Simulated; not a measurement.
**AlClO (triplet): one geometry, many settings**

Aim: run AlClO (triplet) at one geometry under a spread of methods and options, and see what each costs and gives.

The runs use an electronic-structure code, Gaussian basis; the settings change from run to run.

36 further runs of the same task are left out: 11 for a known fault of the program, 12 that didn't finish, 13 set aside as unsound or not needed.

## Step 1: What is computed

The geometry is a PBE0/def2-TZVP stationary point (not a proven minimum).

3 atoms, charge 0, spin multiplicity 3.

Atoms are counted from 1 here; the program's logs count them from 0.

Bond lengths: Al1–O2 1.750 Å, Al1–Cl3 2.102 Å. Angles: O2–Al1–Cl3 112.3°.

Coordinates:

```
Al    0.0000   -0.6181    0.6255
O     0.0000    0.6226    1.8602
Cl    0.0000    0.1894   -1.3155
```

## Step 2: HF/cc-pVDZ

Contents of in.yaml:

```yaml
crystal:
  periodic: [false, false, false]
  atoms:
    - {symbol: Al, position_ang: [0.000000, -0.618067, 0.625527]}
    - {symbol: O, position_ang: [0.000000, 0.622582, 1.860209]}
    - {symbol: Cl, position_ang: [0.000000, 0.189419, -1.315542]}
basis:
  gaussian: {orbitals: cc-pVDZ}
magnetization: {spin_polarized: true, initial_magnetization: 2}
hamiltonian: {xc: hf, pseudopotentials: {relativity: scalar}}
scf: {lower_state_search: full}
output: {orbitals: {seedname: orbitals}}
```

Run with:

```bash
dft run in.yaml --threads 1 --pin off --events-out ev --progress --plain --max-ram 2393MiB
```

Output:

```text
Functional definition: HF
  name "HF"
  cite "Fock, Z. Phys. 61, 126 (1930) doi:10.1007/BF01340294"
  parent pbe
  exchange = exact_x
  correlation = 0
502 factors; integrals over basis functions are off by at most 4.2e-4 eV
mean field evaluation 1: about -21164.3621 eV, gradient 2.6e1 eV
mean field evaluation 2: about -21164.4000 eV, gradient 2.6e1 eV
mean field evaluation 4: about -21170.1216 eV, gradient 5.6e0 eV
mean field evaluation 8: about -21170.7429 eV, gradient 6.0e-1 eV
mean field evaluation 16: about -21170.7791 eV, gradient 4.9e-4 eV
mean field evaluation 32: about -21170.7131 eV, gradient 2.2e-1 eV
mean field evaluation 64: about -21170.1726 eV, gradient 1.7e0 eV
mean field evaluation 96: about -21170.5820 eV, gradient 6.4e-2 eV
mean field evaluation 128: about -21166.8945 eV, gradient 2.1e1 eV
mean field evaluation 160: about -21170.7726 eV, gradient 2.3e-1 eV
mean field evaluation 192: about -21127.1673 eV, gradient 1.4e2 eV
mean field evaluation 224: about -21170.5821 eV, gradient 2.5e-6 eV
mean field evaluation 256: about -21165.6959 eV, gradient 4.1e-4 eV
mean field evaluation 288: about -21170.5155 eV, gradient 6.0e-1 eV
mean field -21170.77908038 eV, -778.0117811345 hartree, gradient 6.7e-6 eV, S^2 2.009195; 10 other end points of the search recorded, 0 dependent functions left out
reference -21170.77908038 eV, -778.0117811345 hartree; 20, 18 occupied and 30, 32 virtual orbitals, 502 factors
Total energy: -21170.77908038 eV, -778.0117811345 hartree
Relativity: scalar
```

Wall time 10 s (1 thread of Intel Xeon at 2.50GHz, shared host).

From the report: ⟨S²⟩ of the determinant 2.009 (pure triplet: 2.00).

## Step 3: HF/cc-pVDZ

Contents of in.yaml:

```yaml
crystal:
  periodic: [false, false, false]
  atoms:
    - {symbol: Al, position_ang: [0.000000, -0.618067, 0.625527]}
    - {symbol: O, position_ang: [0.000000, 0.622582, 1.860209]}
    - {symbol: Cl, position_ang: [0.000000, 0.189419, -1.315542]}
basis:
  gaussian: {orbitals: cc-pVDZ}
magnetization: {spin_polarized: false, initial_magnetization: 2}
hamiltonian: {xc: hf}
output: {forces: true, orbitals: {seedname: orbitals}}
```

Launched as before.

Output (excerpt; [...] marks lines left out):

```text
Functional definition: HF
  name "HF"
  cite "Fock, Z. Phys. 61, 126 (1930) doi:10.1007/BF01340294"
  parent pbe
[...]
503 factors; integrals over basis functions are off by at most 4.2e-4 eV
[...]
mean field -21124.75802976 eV, -776.3205387184 hartree, gradient 5.3e-6 eV, S^2 2.000000; 5 other end points of the search recorded, 0 dependent functions left out
[...]
reference -21124.75802976 eV, -776.3205387184 hartree; 20, 18 occupied and 30, 32 virtual orbitals, 503 factors
Total energy: -21124.75802976 eV, -776.3205387184 hartree
Atom 0 at     0.000000    -0.618067     0.625527 Å, force     0.000000    -0.538688     0.043482 eV/Å
Atom 1 at     0.000000     0.622582     1.860209 Å, force    -0.000000     0.381274     0.462435 eV/Å
Atom 2 at     0.000000     0.189419    -1.315542 Å, force     0.000000     0.157414    -0.505916 eV/Å
Dipole moment:    -0.000000    -0.520365     0.081290 e Å
```

It took 6.5 s on 1 thread of Intel Xeon at 2.50GHz, shared host.

## Step 4: CCSD on ROHF/cc-pVDZ

in.yaml: that of step 3 with these lines changed.

```diff
@@ -9,3 +9,5 @@
 magnetization: {spin_polarized: false, initial_magnetization: 2}
-hamiltonian: {xc: hf}
-output: {forces: true, orbitals: {seedname: orbitals}}
+correlation: {method: ccsd, electrons: outside_noble_gas}
+accuracy: high
+scf: {lower_state_search: off}
+output: {forces: true}
```

Launched as before.

Output (excerpt; [...] marks lines left out):

```text
Functional definition: HF
  name "HF"
  cite "Fock, Z. Phys. 61, 126 (1930) doi:10.1007/BF01340294"
  parent pbe
[...]
1012 factors; integrals over basis functions are off by at most 3.1e-9 eV
[...]
mean field -21124.75819804 eV, -776.3205449027 hartree, gradient 2.4e-8 eV, S^2 2.000000; 0 other end points of the search recorded, 0 dependent functions left out
11 core orbitals not correlated: weight in the atoms' cores, before any rotation towards them, 1.000 or more for the frozen orbitals, at most 0.000 for the correlated occupied ones
reference -21124.75819804 eV, -776.3205449027 hartree; 9, 7 occupied and 30, 32 virtual orbitals, 1012 factors
second order -8.48997857 eV of doubles, -0.08158145 eV of singles
cycle   1  -9.02860791 eV  change   -4.6e-1 eV  update   7.4e-2
[...]
cycle  33  -9.29685658 eV  change   6.7e-11 eV  update   1.7e-9
[...]
Total energy: -21134.05505462 eV, -776.6621980802 hartree
Atom 0 at     0.000000    -0.618067     0.625527 Å, force    -0.000000    -0.972354    -0.249604 eV/Å
Atom 1 at     0.000000     0.622582     1.860209 Å, force     0.000000     0.773916     0.851429 eV/Å
Atom 2 at     0.000000     0.189419    -1.315542 Å, force     0.000000     0.198438    -0.601825 eV/Å
Dipole moment:    -0.000000    -0.421146     0.075046 e Å
Checks for a lower state left out: starts, cluster_reference, orbital_swaps, neighbouring_geometries, increment
```

It took 26 s on 1 thread of Intel Xeon at 2.50GHz, shared host.

From the report: correlation -9.2969 eV; T1 0.023; largest double amplitude 0.04.

## Step 5: MP2 on UHF/cc-pVDZ

Contents of in.yaml:

```yaml
crystal:
  periodic: [false, false, false]
  atoms:
    - {symbol: Al, position_ang: [0.000000, -0.618067, 0.625527]}
    - {symbol: O, position_ang: [0.000000, 0.622582, 1.860209]}
    - {symbol: Cl, position_ang: [0.000000, 0.189419, -1.315542]}
basis:
  gaussian: {orbitals: cc-pVDZ}
magnetization: {spin_polarized: true, initial_magnetization: 2}
correlation: {method: mp2, electrons: all}
```

Same command.

Output:

```text
Functional definition: HF
  name "HF"
  cite "Fock, Z. Phys. 61, 126 (1930) doi:10.1007/BF01340294"
  parent pbe
  exchange = exact_x
  correlation = 0
503 factors; integrals over basis functions are off by at most 4.2e-4 eV
mean field evaluation 1: about -21118.5368 eV, gradient 2.6e1 eV
mean field evaluation 2: about -21118.5750 eV, gradient 2.6e1 eV
mean field evaluation 4: about -21124.2430 eV, gradient 5.5e0 eV
mean field evaluation 8: about -21124.8463 eV, gradient 5.9e-1 eV
mean field evaluation 16: about -21124.8821 eV, gradient 4.7e-4 eV
mean field evaluation 32: about -21124.8608 eV, gradient 2.1e0 eV
mean field evaluation 64: about -21124.6846 eV, gradient 1.2e-6 eV
mean field evaluation 96: about -21124.8821 eV, gradient 7.7e-4 eV
mean field -21124.88213742 eV, -776.3250995909 hartree, gradient 2.7e-6 eV, S^2 2.009072; 7 other end points of the search recorded, 0 dependent functions left out
reference -21124.88213742 eV, -776.3250995909 hartree; 20, 18 occupied and 30, 32 virtual orbitals, 503 factors
second order -8.81898887 eV of doubles, -0.00000000 eV of singles
Total energy: -21133.70112629 eV, -776.6491914542 hartree
```

Run time: 7 s. Hardware: 1 thread of Intel Xeon at 2.50GHz, shared host.

From the report: ⟨S²⟩ of the determinant 2.009 (pure triplet: 2.00).

## Step 6: MP2 on UHF/cc-pVDZ

in.yaml: that of step 5 with these lines changed.

```diff
@@ -9,2 +9,3 @@
 magnetization: {spin_polarized: true, initial_magnetization: 2}
-correlation: {method: mp2, electrons: all}
+correlation: {method: mp2, electrons: outside_noble_gas}
+accuracy: high
```

The command is unchanged.

Output (excerpt; [...] marks lines left out):

```text
Functional definition: HF
  name "HF"
  cite "Fock, Z. Phys. 61, 126 (1930) doi:10.1007/BF01340294"
  parent pbe
[...]
1012 factors; integrals over basis functions are off by at most 3.1e-9 eV
[...]
mean field -21124.88230474 eV, -776.3251057398 hartree, gradient 3.1e-8 eV, S^2 2.009072; 7 other end points of the search recorded, 0 dependent functions left out
11 core orbitals not correlated: weight in the atoms' cores, before any rotation towards them, 1.000 or more for the frozen orbitals, at most 0.000 for the correlated occupied ones
reference -21124.88230474 eV, -776.3251057398 hartree; 9, 7 occupied and 30, 32 virtual orbitals, 1012 factors
second order -8.45177550 eV of doubles, -0.00000000 eV of singles
Total energy: -21133.33408024 eV, -776.6357027605 hartree
```

It took 11 s on 1 thread of Intel Xeon at 2.50GHz, shared host.

From the report: ⟨S²⟩ of the determinant 2.009 (pure triplet: 2.00).

## Step 7: CCSD(T)/cc-pVDZ

in.yaml: that of step 6 with these lines changed.

```diff
@@ -8,4 +8,4 @@
   gaussian: {orbitals: cc-pVDZ}
-magnetization: {spin_polarized: true, initial_magnetization: 2}
-correlation: {method: mp2, electrons: outside_noble_gas}
-accuracy: high
+magnetization: {spin_polarized: false, initial_magnetization: 2}
+hamiltonian: {xc: {name: PBE}}
+correlation: {method: ccsd_t, electrons: outside_noble_gas}
```

Launched as before.

Output (excerpt; [...] marks lines left out):

```text
Functional definition: PBE
  name "PBE"
  cite "Perdew, Burke & Ernzerhof, Phys. Rev. Lett. 77, 3865 (1996) doi:10.1103/PhysRevLett.77.3865"
  parent pbe
[...]
503 factors; integrals over basis functions are off by at most 4.2e-4 eV
[...]
mean field -21155.15427033 eV, -777.4375799562 hartree, gradient 2.3e-6 eV, S^2 2.000000; 7 other end points of the search recorded, 0 dependent functions left out
[...]
11 core orbitals not correlated: weight in the atoms' cores, before any rotation towards them, 1.000 or more for the frozen orbitals, at most 0.000 for the correlated occupied ones
reference -21123.62022283 eV, -776.2787250851 hartree; 9, 7 occupied and 30, 32 virtual orbitals, 503 factors
second order -9.35520956 eV of doubles, -0.76105729 eV of singles
cycle   1  -9.75242454 eV  change    3.6e-1 eV  update   1.2e-1
[...]
cycle  15  -10.23117030 eV  change   -7.6e-6 eV  update   1.0e-5
perturbative correction -0.24952687 eV, -0.0091699434 hartree
Total energy: -21134.10092001 eV, -776.6638836021 hartree
```

Run time: 26 s. Hardware: 1 thread of Intel Xeon at 2.50GHz, shared host.

From the report: correlation -10.4807 eV; T1 0.036; largest double amplitude 0.04. The orbitals are Kohn-Sham ones, so correlation energy and T1 don't compare with those on Hartree-Fock orbitals.

## Step 8: CCSD on UHF/6-31G

Contents of in.yaml:

```yaml
crystal:
  periodic: [false, false, false]
  atoms:
    - {symbol: Al, position_ang: [0.000000, -0.618067, 0.625527]}
    - {symbol: O, position_ang: [0.000000, 0.622582, 1.860209]}
    - {symbol: Cl, position_ang: [0.000000, 0.189419, -1.315542]}
basis:
  gaussian: {orbitals: 6-31G}
magnetization: {spin_polarized: true, initial_magnetization: 2}
correlation: {method: ccsd, electrons: valence}
output: {forces: true}
```

The command is unchanged.

Output (excerpt; [...] marks lines left out):

```text
Functional definition: HF
  name "HF"
  cite "Fock, Z. Phys. 61, 126 (1930) doi:10.1007/BF01340294"
  parent pbe
[...]
353 factors; integrals over basis functions are off by at most 1.1e-4 eV
[...]
mean field -21122.02016419 eV, -776.2199240145 hartree, gradient 3.4e-6 eV, S^2 2.008262; 9 other end points of the search recorded, 0 dependent functions left out
determinant -21122.02016419 eV, -776.2199240145 hartree, with singles and doubles -21126.45553290 eV, -776.3829208083 hartree
determinant -21121.85366692 eV, -776.2138053527 hartree, with singles and doubles -21126.26133346 eV, -776.3757841103 hartree
determinant -21120.55264267 eV, -776.1659935933 hartree, with singles and doubles -21125.03679036 eV, -776.3307829816 hartree
determinant -21122.02016419 eV, -776.2199240145 hartree, with singles and doubles -21126.45926886 eV, -776.3830581023 hartree
determinant -21121.85366692 eV, -776.2138053527 hartree, with singles and doubles -21126.26282104 eV, -776.3758387779 hartree
11 core orbitals not correlated: weight in the atoms' cores, before any rotation towards them, 1.000 or more for the frozen orbitals, at most 0.000 for the correlated occupied ones
reference -21122.02016419 eV, -776.2199240145 hartree; 9, 7 occupied and 15, 17 virtual orbitals, 353 factors
second order -4.01107812 eV of doubles, -0.00000000 eV of singles
cycle   1  -4.43910448 eV  change    1.9e-7 eV  update   1.9e-6
[...]
cycle   7  -4.43910358 eV  change    2.4e-8 eV  update   3.9e-8
[...]
Total energy: -21126.45926777 eV, -776.3830580623 hartree
Atom 0 at     0.000000    -0.618067     0.625527 Å, force    -0.000000    -2.331121     0.387359 eV/Å
Atom 1 at     0.000000     0.622582     1.860209 Å, force     0.000000     1.538102     1.552648 eV/Å
Atom 2 at     0.000000     0.189419    -1.315542 Å, force    -0.000000     0.793019    -1.940008 eV/Å
Dipole moment:    -0.000000    -0.590256     0.195669 e Å
```

Wall time 12 s (1 thread of Intel Xeon at 2.50GHz, shared host).

From the report: ⟨S²⟩ of the determinant 2.008 (pure triplet: 2.00); correlation -4.4391 eV; T1 0.021; largest double amplitude 0.04.

## Step 9: BCCD(T) on UHF/cc-pVDZ

in.yaml: that of step 8 with these lines changed.

```diff
@@ -7,5 +7,6 @@
 basis:
-  gaussian: {orbitals: 6-31G}
+  gaussian: {orbitals: cc-pVDZ}
 magnetization: {spin_polarized: true, initial_magnetization: 2}
-correlation: {method: ccsd, electrons: valence}
-output: {forces: true}
+hamiltonian: {pseudopotentials: {relativity: scalar}}
+correlation: {method: bccd_t, electrons: outside_noble_gas}
+accuracy: high
```

Same command.

Output (excerpt; [...] marks lines left out):

```text
Functional definition: HF
  name "HF"
  cite "Fock, Z. Phys. 61, 126 (1930) doi:10.1007/BF01340294"
  parent pbe
[...]
1014 factors; integrals over basis functions are off by at most 3.1e-9 eV
[...]
mean field -21170.77924763 eV, -778.0117872810 hartree, gradient 3.1e-8 eV, S^2 2.009195; 7 other end points of the search recorded, 0 dependent functions left out
determinant -21170.77924763 eV, -778.0117872810 hartree, with singles and doubles -21179.95714073 eV, -778.3490686311 hartree
determinant -21170.58226507 eV, -778.0045483051 hartree, with singles and doubles -21179.74217773 eV, -778.3411688868 hartree
determinant -21170.77924763 eV, -778.0117872810 hartree, with singles and doubles -21179.96069669 eV, -778.3491993104 hartree
determinant -21170.58226507 eV, -778.0045483051 hartree, with singles and doubles -21179.74414271 eV, -778.3412410985 hartree
11 core orbitals not correlated: weight in the atoms' cores, before any rotation towards them, 1.000 or more for the frozen orbitals, at most 0.000 for the correlated occupied ones
reference -21170.77924763 eV, -778.0117872810 hartree; 9, 7 occupied and 30, 32 virtual orbitals, 1014 factors
second order -8.45796890 eV of doubles, -0.00000000 eV of singles
cycle   1  -9.15891013 eV  change    2.3e-2 eV  update   1.0e-2
[...]
cycle  26  -9.15960577 eV  change   6.4e-10 eV  update   1.1e-9
perturbative correction -0.22026414 eV, -0.0080945578 hartree
Total energy: -21180.15911754 eV, -778.3564911423 hartree
Relativity: scalar
```

Wall time 36 s (1 thread of Intel Xeon at 2.50GHz, shared host).

From the report: ⟨S²⟩ of the determinant 2.009 (pure triplet: 2.00); correlation -9.3799 eV; largest double amplitude 0.04.

## Step 10: CCSD/6-31++G**

Contents of in.yaml:

```yaml
crystal:
  periodic: [false, false, false]
  atoms:
    - {symbol: Al, position_ang: [0.000000, -0.618067, 0.625527]}
    - {symbol: O, position_ang: [0.000000, 0.622582, 1.860209]}
    - {symbol: Cl, position_ang: [0.000000, 0.189419, -1.315542]}
basis:
  gaussian: {orbitals: "6-31++G**"}
magnetization: {spin_polarized: true, initial_magnetization: 2}
hamiltonian: {xc: {name: PBE}, pseudopotentials: {relativity: scalar}}
correlation: {method: ccsd, electrons: outside_noble_gas}
accuracy: high
```

Same command.

Output (excerpt; [...] marks lines left out):

```text
Functional definition: PBE
  name "PBE"
  cite "Perdew, Burke & Ernzerhof, Phys. Rev. Lett. 77, 3865 (1996) doi:10.1103/PhysRevLett.77.3865"
  parent pbe
[...]
1143 factors; integrals over basis functions are off by at most 3.9e-9 eV
[...]
mean field -21200.40897973 eV, -779.1006598518 hartree, gradient 4.5e-8 eV, S^2 2.003516; 7 other end points of the search recorded, 0 dependent functions left out
11 core orbitals not correlated: weight in the atoms' cores, before any rotation towards them, 1.000 or more for the frozen orbitals, at most 0.000 for the correlated occupied ones
reference -21168.87798173 eV, -777.9419170477 hartree; 9, 7 occupied and 45, 47 virtual orbitals, 1143 factors
second order -9.20857284 eV of doubles, -0.70279790 eV of singles
cycle   1  -9.52651127 eV  change    3.8e-1 eV  update   1.2e-1
[...]
cycle  32  -10.01789365 eV  change  -5.0e-10 eV  update   1.3e-9
Total energy: -21178.89587538 eV, -778.3100678489 hartree
Relativity: scalar
```

Wall time 50 s (1 thread of Intel Xeon at 2.50GHz, shared host); peak memory 0.29 GiB.

From the report: ⟨S²⟩ of the determinant 2.004 (pure triplet: 2.00); correlation -10.0179 eV; T1 0.036; largest double amplitude 0.03. The orbitals are Kohn-Sham ones, so correlation energy and T1 don't compare with those on Hartree-Fock orbitals.

## Step 11: The runs in one table

Where basis and cores are those of an earlier UCCSDT(Q)/cc-pVDZ run (-21134.3049 eV), and the state is the same kind, the miss against it is given.

| level | correlated | functions | energy (eV) | from UCCSDT(Q) (meV) | time |
| --- | --- | --- | --- | --- | --- |
| HF/cc-pVDZ (relativity set) |  | 50 | -21170.7791 |  | 10 s |
| HF/cc-pVDZ |  | 50 | -21124.7580 | 9546.9 | 6.5 s |
| CCSD on ROHF/cc-pVDZ | outside noble gas | 50 | -21134.0551 | 249.9 | 26 s |
| MP2 on UHF/cc-pVDZ | all | 50 | -21133.7011 |  | 7 s |
| MP2 on UHF/cc-pVDZ | outside noble gas | 50 | -21133.3341 | 970.8 | 11 s |
| CCSD(T)/cc-pVDZ (on PBE orbitals) | outside noble gas | 50 | -21134.1009 | 204.0 | 26 s |
| CCSD on UHF/6-31G | valence | 35 | -21126.4593 |  | 12 s |
| BCCD(T) on UHF/cc-pVDZ (relativity set) | outside noble gas | 50 | -21180.1591 |  | 36 s |
| CCSD/6-31++G** (on PBE orbitals, relativity set) | outside noble gas | 65 | -21178.8959 |  | 50 s |

## Step 12: Outcome

| quantity | value |
| --- | --- |
| runs | 9 |
| quickest | HF/cc-pVDZ, 6.5 s |
| slowest | CCSD/6-31++G** (on PBE orbitals, relativity set), 50 s |

Total energies in different bases, with other cores or another treatment of relativity can't be set against each other. CCSD/6-31++G** (on PBE orbitals, relativity set) took 8 times as long as HF/cc-pVDZ; the jobs differ in more than the method. Among the correlated runs with a miss given, it spans +204 to +971 meV. Hartree-Fock, CASSCF and CASCI lack dynamic correlation by design. Cores frozen from Kohn-Sham orbitals shift the total energy.
